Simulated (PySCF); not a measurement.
# PH3 (phosphine), step by step

Aim: a geometry optimisation (B3PW91-D3(BJ)/Sapporo-DZP), then a single-point energy (CCSD(T)/DZVP), then the excited states (TD-TPSSh/ma-def2-SVP) of PH3 (phosphine). Input form: a Python script.

The results are computed with PySCF 2.14.0.

1 further run of the same task is left out (for a faulty analytic Hessian).

**The experiment to reproduce.**

From NIST CCCBDB, for the gas: dipole moment 0.58 D.

The results are compared with them further down.

## Step 1: Starting point

PH3 has 4 atoms, charge 0, and is taken as a singlet. As SMILES, `P`. All atoms were displaced at random from a relaxed shape. The run starts from this shape.

Bond lengths: P1–H2 1.393 Å, P1–H3 1.354 Å, P1–H4 1.634 Å. Angles: H2–P1–H3 93.8°, H2–P1–H4 88.2°, H3–P1–H4 96.7°.

## Step 2: A structure relaxation at B3PW91-D3(BJ)/Sapporo-DZP (sfX2C) (run 1)

Input file run.py:

```python
from pyscf import gto, dft
from pyscf.geomopt.geometric_solver import kernel as optimise

system = gto.Mole()
system.atom = [
    ('P', (0.319105, -0.369315, -0.354781)),
    ('H', (0.649060, -0.059969, 0.962778)),
    ('H', (-0.957127, -0.705531, -0.051194)),
    ('H', (0.043722, 1.222147, -0.604971)),
]
system.basis = 'sapporo-dzp'
system.verbose = 3
system.max_memory = 1860
system.spin = 0
system.build()

calc0 = dft.RKS(system, xc='b3pw91')
calc0 = calc0.sfx2c1e()
calc0.disp = 'd3bj'
converged, mol_eq = optimise(calc0, maxsteps=100, convergence_set='GAU_TIGHT')
print('converged:', converged)
print(mol_eq.tostring())

calc0.reset(mol_eq)
system = mol_eq
calc0.kernel()
energy = calc0.e_tot
print(f'total energy: {energy:.8f} hartree')
```

Started as:

```
OMP_NUM_THREADS=1 python run.py
```

Log:

```text
convergence_set           GAU_TIGHT
[... 22 lines left out ...]
> Convergence Criteria:
[... 16 lines left out ...]
WARN: Mole.unit (angstrom) is changed to Bohr
[... 10 lines left out ...]
Step    0 : Gradient = 4.871e-02/7.072e-02 (rms/max) Energy = -343.8014591690
[... 28 lines left out ...]
converged SCF energy = -343.817008948011
[... 37 lines left out ...]
converged SCF energy = -343.817072464422
[... 29 lines left out ...]
Converged! =D
[... 1 line left out ...]
converged: True
P           0.35814312       -0.28513395       -0.38076270
H           0.68082547       -0.06432886        0.99828719
H          -0.99350561       -0.65249716       -0.07619878
H           0.00942238        1.08939798       -0.58977922
converged SCF energy = -343.817072465895
total energy: -343.81707247 hartree
```

Run time: 46 s. Hardware: 1 thread of Intel Xeon at 2.50GHz (Skylake/Cascade Lake), shared host; peak memory 0.33 GiB.

Step by step:

```tsv
step	energy from the first frame kept (eV)	largest force (eV/Å)
0	0.0000	3.6366
1	-0.4188	0.4890
2	-0.4231	0.2609
3	-0.4249	0.0149
4	-0.4249	0.0011
5	-0.4249	0.0003
```

After the run. Bond lengths: P1–H2 1.433 Å, P1–H3 1.433 Å, P1–H4 1.433 Å. Angles: H2–P1–H3 92.7°, H2–P1–H4 92.7°, H3–P1–H4 92.7°.

## Step 3: A single-point energy at CCSD(T)/DZVP (run 3)

Input file input.xyz:

```xyz
4

P      0.358143    -0.285134    -0.380763
H      0.680825    -0.064329     0.998287
H     -0.993506    -0.652497    -0.076199
H      0.009422     1.089398    -0.589779
```

Input file run.py:

```python
from pyscf import gto, scf, cc

mol = gto.M(
    atom='input.xyz',
    basis='dzvp',
    verbose=4,
    max_memory=1860,
)

hf = scf.RHF(mol)
hf.kernel()

mycc = cc.CCSD(hf)
mycc.kernel()
e_t = mycc.ccsd_t()
etot = mycc.e_tot + e_t
print('E = %.10f Eh' % etot)
```

Started as:

```
OMP_NUM_THREADS=1 python run.py
```

Log:

```text
PySCF version 2.14.0

[... 54 lines left out ...]
converged SCF energy = -342.405130245095
[... 11 lines left out ...]
Init t2, MP2 energy = -342.514764003146  E_corr(MP2) -0.109633758050657
[... 10 lines left out ...]
CCSD converged
[... 2 lines left out ...]
E = -342.5434173858 Eh
```

It took 4 s on 1 thread of Intel Xeon at 2.50GHz (Skylake/Cascade Lake), shared host; peak memory 0.1 GiB.

## Step 4: The excited states at TD-TPSSh/ma-def2-SVP (spin of roots triplet) (run 4)

Input file input.py:

```python
# P
from pyscf import gto, dft, tdscf

mol = gto.Mole()
mol.atom = 'P 0.358143 -0.285134 -0.380763; H 0.680825 -0.064329 0.998287; H -0.993506 -0.652497 -0.076199; H 0.009422 1.089398 -0.589779'
mol.verbose = 4
mol.charge = 0
mol.max_memory = 1860
mol.basis = 'ma-def2-svp'
mol.build()

mf = dft.RKS(mol)
mf.xc = 'tpssh'
mf.kernel()

e_final = mf.e_tot
print(f'total energy: {e_final:.8f} hartree')

td = tdscf.TDDFT(mf)
td.nstates = 4
td.singlet = False
td.kernel()
td.analyze()
roots = td.e * 27.211386
```

Started as:

```
OMP_NUM_THREADS=1 python input.py
```

Log:

```text
PySCF version 2.14.0

[... 65 lines left out ...]
converged SCF energy = -343.04899300973
total energy: -343.04899301 hartree
[... 23 lines left out ...]
** Transition electric dipole moments (AU) **
state          X           Y           Z        Dip. S.      Osc.
  1         0.0000      0.0000      0.0000      0.0000      0.0000
  2         0.0000      0.0000      0.0000      0.0000      0.0000
  3         0.0000      0.0000      0.0000      0.0000      0.0000
  4         0.0000      0.0000      0.0000      0.0000      0.0000

** Transition velocity dipole moments (imaginary part, AU) **
state          X           Y           Z        Dip. S.      Osc.
  1        -0.0000     -0.0000     -0.0000      0.0000      0.0000
  2        -0.0000     -0.0000     -0.0000      0.0000      0.0000
  3        -0.0000     -0.0000     -0.0000      0.0000      0.0000
  4        -0.0000     -0.0000     -0.0000      0.0000      0.0000

** Transition magnetic dipole moments (imaginary part, AU) **
state          X           Y           Z
  1        -0.0000     -0.0000     -0.0000
  2        -0.0000     -0.0000     -0.0000
  3        -0.0000     -0.0000     -0.0000
  4        -0.0000     -0.0000     -0.0000
```

It took 41 s on 1 thread of Intel Xeon at 2.50GHz (Skylake/Cascade Lake), shared host; peak memory 0.27 GiB.

The roots found:

```tsv
excited state	energy (eV)
1	5.841
2	5.841
3	6.575
4	8.308
```

## Step 5: Results

```
                                                             quantity          value
            run 1, B3PW91-D3(BJ)/Sapporo-DZP: total energy at the end  -343.81707 Eh
                      run 1, B3PW91-D3(BJ)/Sapporo-DZP: dipole moment         0.78 D
                        run 1, B3PW91-D3(BJ)/Sapporo-DZP: HOMO energy       -7.65 eV
                        run 1, B3PW91-D3(BJ)/Sapporo-DZP: LUMO energy        0.68 eV
                      run 1, B3PW91-D3(BJ)/Sapporo-DZP: HOMO–LUMO gap        8.33 eV
                  run 1, B3PW91-D3(BJ)/Sapporo-DZP: dispersion energy   -6.15 kJ/mol
                                    run 3, CCSD(T)/DZVP: total energy  -342.54342 Eh
            run 3, CCSD(T)/DZVP: dipole moment (Hartree–Fock density)         0.70 D
             run 3, CCSD(T)/DZVP: HOMO energy (Hartree–Fock orbitals)      -10.66 eV
             run 3, CCSD(T)/DZVP: LUMO energy (Hartree–Fock orbitals)        4.15 eV
           run 3, CCSD(T)/DZVP: HOMO–LUMO gap (Hartree–Fock orbitals)       14.81 eV
                              run 3, CCSD(T)/DZVP: correlation energy     -138.3 mEh
                                  run 3, CCSD(T)/DZVP: (T) correction      -2.92 mEh
                                   run 3, CCSD(T)/DZVP: T1 diagnostic          0.008
       run 4, TD-TPSSh/ma-def2-SVP: ground-state or mean-field energy  -343.04899 Eh
 run 4, TD-TPSSh/ma-def2-SVP: dipole moment (TPSSh Kohn–Sham density)         0.92 D
  run 4, TD-TPSSh/ma-def2-SVP: HOMO energy (TPSSh Kohn–Sham orbitals)       -7.35 eV
  run 4, TD-TPSSh/ma-def2-SVP: LUMO energy (TPSSh Kohn–Sham orbitals)        0.00 eV
run 4, TD-TPSSh/ma-def2-SVP: HOMO–LUMO gap (TPSSh Kohn–Sham orbitals)        7.35 eV
        run 4, TD-TPSSh/ma-def2-SVP: lowest triplet excitation energy        5.84 eV
```

The optimisation (run 1, B3PW91-D3(BJ)/Sapporo-DZP) took 5 steps and changed the energy by -0.425 eV. Mulliken charges (run 1, B3PW91-D3(BJ)/Sapporo-DZP) run from -0.21 on P1 to +0.07 on H2; they depend strongly on the basis. At B3PW91-D3(BJ)/Sapporo-DZP: The measured dipole moment is 0.58 D (NIST CCCBDB); the computed value is 0.20 D (35 %) too high. The triples (run 3, CCSD(T)/DZVP) make up 2.1 % of the correlation energy. Roots above 7.4 eV lie over the negative of the HOMO energy, where those of Rydberg kind are poorly described; valence roots are less touched. Mulliken charges (run 4, TD-TPSSh/ma-def2-SVP) of the mean-field density run from -0.30 on P1 to +0.10 on H2.
